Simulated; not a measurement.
# C₄H₅N: one molecule under many settings, part 2 of 2

Gaussian basis; the settings change from run to run. The steps go on from the part before.

### 7 PBE0/def2-SVPD

This run has atoms shaken by 0.08 Å, D3(BJ) with three-body dispersion.

File in.yaml:

```yaml
crystal:
  periodic: [false, false, false]
  atoms:
    - {symbol: C, position_ang: [-0.367202, -1.356742, 0.635714]}
    - {symbol: C, position_ang: [-0.064518, 0.146246, 0.312802]}
    - {symbol: C, position_ang: [0.505257, 0.543314, -0.755547]}
    - {symbol: C, position_ang: [0.901244, 1.993611, -0.895923]}
    - {symbol: N, position_ang: [1.226400, 3.087043, -0.881560]}
    - {symbol: H, position_ang: [-1.711694, -1.406471, 0.659183]}
    - {symbol: H, position_ang: [-0.353052, -1.878160, -0.473781]}
    - {symbol: H, position_ang: [-0.248745, -1.661223, 1.415782]}
    - {symbol: H, position_ang: [-0.397691, 0.796218, 1.107876]}
    - {symbol: H, position_ang: [0.798154, 0.054885, -1.515137]}
basis:
  gaussian: {orbitals: def2-SVPD}
hamiltonian: {xc: {name: PBE0}, dispersion: d3bjatm}
output: {forces: true}
```

Started as:

```
> dft run in.yaml --threads 4 --pin off --events-out ev --progress --plain --max-ram 10444MiB
```

Output:

```text
Functional definition: PBE0
  name "PBE0"
  cite "Adamo & Barone, J. Chem. Phys. 110, 6158 (1999) doi:10.1063/1.478522"
  cite "Perdew, Burke & Ernzerhof, Phys. Rev. Lett. 77, 3865 (1996) doi:10.1103/PhysRevLett.77.3865"
  parent pbe
  parameter a = 0.25
  parameter kappa = 0.804
  parameter beta = 0.06672455060314922
  exchange = (1 - a)*pbe_x(kappa = kappa, mu = beta*pi^2/3) + a*exact_x
  correlation = pbe_c(beta = beta)
1171 factors; their error is unknown
mean field evaluation 1: about -5696.8533 eV, gradient 5.2e1 eV
mean field evaluation 2: about -5692.6759 eV, gradient 6.8e1 eV
mean field evaluation 4: about -5703.4474 eV, gradient 3.8e0 eV
mean field evaluation 8: about -5703.4835 eV, gradient 1.2e-1 eV
mean field evaluation 16: about -5703.4557 eV, gradient 7.9e-5 eV
mean field -5703.45573932 eV, -209.5981324788 hartree, gradient 2.4e-5 eV, S^2 0.000000; 0 other end points of the search recorded, 0 dependent functions left out
the calculation of the forces begins
reference -5703.45577440 eV, -209.5981337681 hartree; 18, 18 occupied and 122, 122 virtual orbitals, 1171 factors
Total energy: -5703.61622596 eV, -209.6040302541 hartree
Atom 0 at    -0.367202    -1.356742     0.635714 Å, force    -8.323555     8.220851   -21.534418 eV/Å
Atom 1 at    -0.064518     0.146246     0.312802 Å, force    -2.186236    -4.209043     4.589197 eV/Å
Atom 2 at     0.505257     0.543314    -0.755547 Å, force     0.502349     8.151790     1.959051 eV/Å
Atom 3 at     0.901244     1.993611    -0.895923 Å, force    -1.475552    -3.886455     0.589298 eV/Å
Atom 4 at     1.226400     3.087043    -0.881560 Å, force     0.670938     2.158997    -0.197220 eV/Å
Atom 5 at    -1.711694    -1.406471     0.659183 Å, force     3.510057     0.466359     0.056129 eV/Å
Atom 6 at    -0.353052    -1.878160    -0.473781 Å, force     0.923488     0.249274     3.409886 eV/Å
Atom 7 at    -0.248745    -1.661223     1.415782 Å, force     3.939597    -7.217812    16.733903 eV/Å
Atom 8 at    -0.397691     0.796218     1.107876 Å, force     0.231289     0.686361     0.177937 eV/Å
Atom 9 at     0.798154     0.054885    -1.515137 Å, force     2.207624    -4.620322    -5.783763 eV/Å
Dipole moment:    -0.326914    -0.867740     0.173146 e Å
```

It took 1.6 s on 4 threads of Intel Xeon Platinum 8488C, shared host.

Largest force 24.507 eV/Å, dipole 4.53 D.

### 8 B3LYP5/cc-pVTZ

Set apart from the defaults: atoms shaken by 0.03 Å, relativity set to scalar, high accuracy.

File in.yaml:

```yaml
crystal:
  periodic: [false, false, false]
  atoms:
    - {symbol: C, position_ang: [-0.585005, -1.357637, 0.535621]}
    - {symbol: C, position_ang: [-0.178955, 0.116124, 0.429040]}
    - {symbol: C, position_ang: [0.523177, 0.586397, -0.685998]}
    - {symbol: C, position_ang: [0.837790, 1.915559, -0.775281]}
    - {symbol: N, position_ang: [1.227033, 3.006248, -0.895901]}
    - {symbol: H, position_ang: [-1.692025, -1.378796, 0.627328]}
    - {symbol: H, position_ang: [-0.309824, -1.956153, -0.272974]}
    - {symbol: H, position_ang: [-0.193836, -1.749588, 1.468712]}
    - {symbol: H, position_ang: [-0.491149, 0.733614, 1.210689]}
    - {symbol: H, position_ang: [0.848367, -0.025137, -1.466556]}
basis:
  gaussian: {orbitals: cc-pVTZ}
hamiltonian: {xc: {name: B3LYP5}, pseudopotentials: {relativity: scalar}}
accuracy: high
output: {forces: true}
```

The command is unchanged.

Output:

```text
Functional definition: B3LYP5
  name "B3LYP5"
  cite "Stephens, Devlin, Chabalowski & Frisch, J. Phys. Chem. 98, 11623 (1994) doi:10.1021/j100096a001"
  cite "Becke, Phys. Rev. A 38, 3098 (1988) doi:10.1103/PhysRevA.38.3098"
  cite "Lee, Yang & Parr, Phys. Rev. B 37, 785 (1988) doi:10.1103/PhysRevB.37.785"
  cite "Vosko, Wilk & Nusair, Can. J. Phys. 58, 1200 (1980) doi:10.1139/p80-159"
  parameter a0 = 0.2
  parameter ax = 0.72
  parameter ac = 0.81
  exchange = (1 - a0 - ax)*slater_x + ax*b88_x + a0*exact_x
  correlation = (1 - ac)*vwn5_c + ac*lyp_c
3859 factors; integrals over basis functions are off by at most 1.3e-8 eV
mean field evaluation 1: about -5710.5188 eV, gradient 6.2e1 eV
mean field evaluation 2: about -5707.2615 eV, gradient 7.1e1 eV
mean field evaluation 4: about -5718.8830 eV, gradient 3.6e0 eV
mean field evaluation 8: about -5719.0738 eV, gradient 2.5e-1 eV
mean field evaluation 16: about -5719.0739 eV, gradient 1.3e-4 eV
mean field -5719.07392911 eV, -210.1720903672 hartree, gradient 6.2e-8 eV, S^2 0.000000; 0 other end points of the search recorded, 0 dependent functions left out
the calculation of the forces begins
reference -5719.07397070 eV, -210.1720918955 hartree; 18, 18 occupied and 202, 202 virtual orbitals, 3859 factors
Total energy: -5719.07397070 eV, -210.1720918955 hartree
Relativity: scalar
Atom 0 at    -0.585005    -1.357637     0.535621 Å, force    -1.076683     2.234568     1.534576 eV/Å
Atom 1 at    -0.178955     0.116124     0.429040 Å, force     1.560748    -1.919242    -3.929488 eV/Å
Atom 2 at     0.523177     0.586397    -0.685998 Å, force    -2.510735    -1.218054     3.948502 eV/Å
Atom 3 at     0.837790     1.915559    -0.775281 Å, force     1.406515     3.014582    -0.474447 eV/Å
Atom 4 at     1.227033     3.006248    -0.895901 Å, force    -0.575029    -0.881605     0.147267 eV/Å
Atom 5 at    -1.692025    -1.378796     0.627328 Å, force     0.483294    -0.142039    -0.006123 eV/Å
Atom 6 at    -0.309824    -1.956153    -0.272974 Å, force     0.632595    -0.794500    -1.299101 eV/Å
Atom 7 at    -0.193836    -1.749588     1.468712 Å, force     0.071885    -0.299154     0.140404 eV/Å
Atom 8 at    -0.491149     0.733614     1.210689 Å, force    -0.268150     1.111477     0.926092 eV/Å
Atom 9 at     0.848367    -0.025137    -1.466556 Å, force     0.275562    -1.106033    -0.987681 eV/Å
Dipole moment:    -0.350062    -0.910163     0.228931 e Å
```

Run time: 15 s. Hardware: 4 threads of Intel Xeon Platinum 8488C, shared host; peak memory 1.3 GiB.

Largest force 4.835 eV/Å, dipole 4.81 D.

### 9 revPBE0/def2-TZVPD

File in.yaml:

```yaml
crystal:
  periodic: [false, false, false]
  atoms:
    - {symbol: C, position_ang: [-0.595275, -1.313657, 0.534024]}
    - {symbol: C, position_ang: [-0.179579, 0.100495, 0.373715]}
    - {symbol: C, position_ang: [0.498587, 0.572211, -0.673076]}
    - {symbol: C, position_ang: [0.877417, 1.936798, -0.786870]}
    - {symbol: N, position_ang: [1.193588, 3.039548, -0.897437]}
    - {symbol: H, position_ang: [-1.683020, -1.384776, 0.631451]}
    - {symbol: H, position_ang: [-0.279869, -1.929072, -0.309448]}
    - {symbol: H, position_ang: [-0.173870, -1.735574, 1.451711]}
    - {symbol: H, position_ang: [-0.450514, 0.791247, 1.168018]}
    - {symbol: H, position_ang: [0.792525, -0.077230, -1.492098]}
basis:
  gaussian: {orbitals: def2-TZVPD}
hamiltonian: {xc: {name: revPBE0}}
```

Launched as before.

Output:

```text
Functional definition: revPBE0
  name "revPBE0"
  cite "Zhang & Yang, Phys. Rev. Lett. 80, 890 (1998) doi:10.1103/PhysRevLett.80.890"
  cite "Adamo & Barone, J. Chem. Phys. 110, 6158 (1999) doi:10.1063/1.478522"
  cite "Perdew, Burke & Ernzerhof, Phys. Rev. Lett. 77, 3865 (1996) doi:10.1103/PhysRevLett.77.3865"
  parameter a = 0.25
  parameter kappa = 1.245
  parameter beta = 0.06672455060314922
  exchange = (1 - a)*pbe_x(kappa = kappa, mu = beta*pi^2/3) + a*exact_x
  correlation = pbe_c(beta = beta)
1130 factors; their error is unknown
mean field evaluation 1: about -5710.7267 eV, gradient 5.8e1 eV
mean field evaluation 2: about -5708.9992 eV, gradient 6.4e1 eV
mean field evaluation 4: about -5718.0375 eV, gradient 3.4e0 eV
mean field evaluation 8: about -5718.0635 eV, gradient 1.6e-1 eV
mean field evaluation 16: about -5718.0569 eV, gradient 1.2e-4 eV
mean field -5718.05686867 eV, -210.1347140854 hartree, gradient 3.1e-5 eV, S^2 0.000000; 0 other end points of the search recorded, 0 dependent functions left out
reference -5718.05691342 eV, -210.1347157298 hartree; 18, 18 occupied and 212, 212 virtual orbitals, 1130 factors
Total energy: -5718.05691342 eV, -210.1347157298 hartree
```

It took 2 s on 4 threads of Intel Xeon Platinum 8488C, shared host.

### 10 B97M-V/6-31++G**

Set apart from the defaults: unrestricted orbitals, relativity set to scalar.

Edit in.yaml of step 9 so:

```diff
@@ -14,3 +14,5 @@
 basis:
-  gaussian: {orbitals: def2-TZVPD}
-hamiltonian: {xc: {name: revPBE0}}
+  gaussian: {orbitals: "6-31++G**"}
+magnetization: {spin_polarized: true, initial_magnetization: 0}
+hamiltonian: {xc: {name: B97M-V}, pseudopotentials: {relativity: scalar}}
+output: {forces: true}
```

The command is unchanged.

Output:

```text
Functional definition: B97M-V
  name "B97M-V"
  cite "Mardirossian & Head-Gordon, J. Chem. Phys. 142, 074111 (2015) doi:10.1063/1.4907719"
  cite "Becke, J. Chem. Phys. 107, 8554 (1997) doi:10.1063/1.475007"
  cite "Vydrov & Van Voorhis, J. Chem. Phys. 133, 244103 (2010) doi:10.1063/1.3521275"
  # Of w^i u^j: cxij and so on, Table III.
  parameter cx00 = 1.000
  parameter cx01 = 1.308
  parameter cx02 = 1.901
  parameter cx10 = 0.416
  parameter cx11 = 3.070
  parameter css00 = 1.000
  parameter css02 = -1.855
  parameter css10 = -5.668
  parameter css32 = -20.497
  parameter css42 = -20.364
  parameter cos00 = 1.000
  parameter cos01 = 1.573
  parameter cos03 = -6.298
  parameter cos10 = 2.535
  parameter cos32 = -6.427
  parameter b = 6.0
  parameter c = 0.01
  gx(w, u) = cx00 + cx01*u + cx02*u^2 + (cx10 + cx11*u)*w
  gss(w, u) = css00 + css02*u^2 + css10*w + (css32*w^3 + css42*w^4)*u^2
  gos(w, u) = cos00 + cos01*u + cos03*u^3 + cos10*w + cos32*w^3*u^2
  exchange = spin_sum(e_x_unif_s*gx(b97_w, b97_u_x))
  correlation = spin_sum(e_c_pw_mod_same_spin*gss(b97_w, b97_u_same))
      + integral(e_c_pw_mod_opposite_spin*gos(b97_w_opposite, b97_u_opposite)) + vv10(b, c)
1270 factors; their error is unknown
mean field evaluation 1: about -5710.8105 eV, gradient 4.5e1 eV
mean field evaluation 2: about -5706.1583 eV, gradient 5.4e1 eV
mean field evaluation 4: about -5721.0366 eV, gradient 4.9e0 eV
mean field evaluation 8: about -5721.1433 eV, gradient 1.9e-1 eV
mean field evaluation 16: about -5721.0690 eV, gradient 1.6e-4 eV
mean field -5721.06901665 eV, -210.2454084821 hartree, gradient 6.5e-5 eV, S^2 0.000000; 0 other end points of the search recorded, 0 dependent functions left out
the calculation of the forces begins
reference -5721.06913654 eV, -210.2454128879 hartree; 18, 18 occupied and 107, 107 virtual orbitals, 1270 factors
Total energy: -5721.06913654 eV, -210.2454128879 hartree
Relativity: scalar
Atom 0 at    -0.595275    -1.313657     0.534024 Å, force    -0.022900    -0.012575     0.036479 eV/Å
Atom 1 at    -0.179579     0.100495     0.373715 Å, force    -0.218626    -0.117531     0.352955 eV/Å
Atom 2 at     0.498587     0.572211    -0.673076 Å, force     0.246495     0.219688    -0.359784 eV/Å
Atom 3 at     0.877417     1.936798    -0.786870 Å, force    -0.385072    -1.379807     0.118454 eV/Å
Atom 4 at     1.193588     3.039548    -0.897437 Å, force     0.376324     1.304418    -0.134802 eV/Å
Atom 5 at    -1.683020    -1.384776     0.631451 Å, force     0.086115    -0.026028    -0.003618 eV/Å
Atom 6 at    -0.279869    -1.929072    -0.309448 Å, force    -0.023862     0.036308     0.059202 eV/Å
Atom 7 at    -0.173870    -1.735574     1.451711 Å, force    -0.047453     0.005622    -0.076419 eV/Å
Atom 8 at    -0.450514     0.791247     1.168018 Å, force     0.013828    -0.061138    -0.051650 eV/Å
Atom 9 at     0.792525    -0.077230    -1.492098 Å, force    -0.024848     0.031042     0.059183 eV/Å
Dipole moment:    -0.336502    -0.911803     0.229513 e Å
```

Run time: 6 s. Hardware: 4 threads of Intel Xeon Platinum 8488C, shared host.

Largest force 1.437 eV/Å, dipole 4.80 D, ⟨S²⟩ 0.000.

### 11 All runs side by side

```
             level  charge  multiplicity  geometry  functions  energy (eV)    time
   B2PLYP/def2-SVP       1             2   relaxed         95    -5697.961   5.5 s
     RPA/def2-SVPD       0             1   relaxed        140    -5700.100   2.3 s
   B2PLYP/def2-SVP       0             1   relaxed         95    -5708.100   1.4 s
B97M-V/aug-pcseg-2       0             1   relaxed        345    -5720.324     9 s
       CCSD/STO-3G       0             1   relaxed         30    -5621.299  0.35 s
    PBE0/def2-SVPD       0             1    shaken        140    -5703.616   1.6 s
    B3LYP5/cc-pVTZ       0             1    shaken        220    -5719.074    15 s
revPBE0/def2-TZVPD       0             1   relaxed        230    -5718.057     2 s
  B97M-V/6-31++G**       0             1   relaxed        125    -5721.069     6 s
```

### 12 Summary of results

What follows sums up all 2 parts.

| quantity | value |
| --- | --- |
| runs | 9 |
| quickest | CCSD/STO-3G, 0.35 s |
| slowest | B3LYP5/cc-pVTZ, 15 s |
| spread of total energies, same state and geometry | 99.8 eV |

What this shows: B3LYP5/cc-pVTZ took 43 times as long as CCSD/STO-3G. The jobs differ in tasks and options as well as level. The totals spread over 100 eV; they can't be compared across methods or bases. At the PBE0-D4/def2-TZVP geometry and in the same state, runs without warnings or point charges leave forces up to 1.44 eV/Å (B97M-V/6-31++G**), against 24.5 eV/Å where the atoms were moved.
